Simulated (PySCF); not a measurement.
TDDFT beside published excitation energies

Published values to compare with (the computed states carry no symmetry labels, so the two lists aren't matched line by line):

```json
{"state": "T1", "E (eV)": "1.87", "f": "", "kind of transition": "0-0 transition", "source": "[1]"}
{"state": "3B1u(π→π*)", "E (eV)": "2.29", "f": "", "kind of transition": "vertical absorption", "source": "[2]"}
{"state": "S1", "E (eV)": "3.43", "f": "", "kind of transition": "0-0 transition", "source": "[1]"}
{"state": "3B3g(π→π*)", "E (eV)": "3.65", "f": "", "kind of transition": "vertical absorption", "source": "[2]"}
{"state": "3B2u(π→π*)", "E (eV)": "3.71", "f": "", "kind of transition": "vertical absorption", "source": "[2]"}
{"state": "1B1u(π→π*)", "E (eV)": "3.76", "f": "", "kind of transition": "vertical absorption", "source": "[2]"}
{"state": "1B2u(π→π*)", "E (eV)": "3.78", "f": "", "kind of transition": "vertical absorption", "source": "[2]"}
{"state": "1B3g(π→π*)", "E (eV)": "5.01", "f": "", "kind of transition": "vertical absorption", "source": "[2]"}
{"state": "1B2g(Ryd)", "E (eV)": "5.08", "f": "", "kind of transition": "vertical absorption", "source": "[2]"}
{"state": "1B1u(π→π*)", "E (eV)": "5.28", "f": "", "kind of transition": "vertical absorption", "source": "[2]"}
{"state": "1B3g(π→π*)", "E (eV)": "5.29", "f": "", "kind of transition": "vertical absorption", "source": "[2]"}
{"state": "1Ag(π→π*)", "E (eV)": "5.32", "f": "", "kind of transition": "vertical absorption", "source": "[2]"}
{"state": "1B3u(Ryd)", "E (eV)": "5.38", "f": "", "kind of transition": "vertical absorption", "source": "[2]"}
{"state": "1Au(Ryd)", "E (eV)": "5.45", "f": "", "kind of transition": "vertical absorption", "source": "[2]"}
{"state": "1B2u(π→π*)", "E (eV)": "5.48", "f": "", "kind of transition": "vertical absorption", "source": "[2]"}
```

[1] measured, gas; Assessing excited-state geometry optimization strategies for adiabatic photophysical energies, arXiv:2605.06013 (compiled experiment)
[2] computed, theoretical best estimate (aug-cc-pVTZ), gas; Knysh, Lipparini, Blondel, Duchemin, Blase, Loos, Jacquemin, reference CC3 energies for organic chromophores (2024), arXiv:2407.09060

Species: anthracene, C₁₄H₁₀.
Atom-mapped SMILES: `[cH:1]1[cH:2][cH:3][c:4]2[cH:5][c:6]3[cH:7][cH:8][cH:9][cH:10][c:11]3[cH:12][c:13]2[cH:14]1` (hydrogens: H15 on C1; H16 on C2; H17 on C3; H18 on C5; H19 on C7; H20 on C8; H21 on C9; H22 on C10; H23 on C12; H24 on C14)

Method used: PySCF, TDDFT B3LYP/def2-SVPD, vertical, gas phase, core orbitals frozen in the response. Geometry: PBE0-D3(BJ)/def2-SVP; no solvent, vibrations or thermal averaging.

Computed singlets: 3.19 eV (f 0.052); 3.85 eV (f 0.000); 4.51 eV (f 0.000); 4.84 eV (f 0.000); 5.19 eV (f 2.013); 5.21 eV (f 0.000); 5.48 eV (f 0.000); 5.52 eV (f 0.000); 5.66 eV (f 0.001); 5.71 eV (f 0.000). Computed triplets (Tamm–Dancoff): 2.07, 3.48, 3.52, 3.71 eV.

Problem. How does the lowest computed singlet compare with the best estimate listed for the lowest singlet (vertical absorption)?

Solution. 3.19 eV against 3.76 eV for 1B1u(π→π*) [2]: a difference of -0.56 eV. Geometry and basis of the two calculations needn't be the same.

Problem. How does the lowest computed triplet compare with the best estimate listed for the lowest triplet (vertical absorption)?

Solution. 2.07 eV against 2.29 eV for 3B1u(π→π*) [2]: a difference of -0.22 eV. Geometry and basis of the two calculations needn't be the same.

Adiabatic (Te) and 0-0 energies refer to the relaxed excited state and aren't the vertical quantity computed here.

Time: 2.0 min wall, 4.4 min CPU (grids of density and orbitals included); peak memory 2.0 GiB. Hardware: Intel Xeon Platinum 8488C, 2 threads, no GPU, shared host with 192 logical CPUs at a one-minute load of 88.
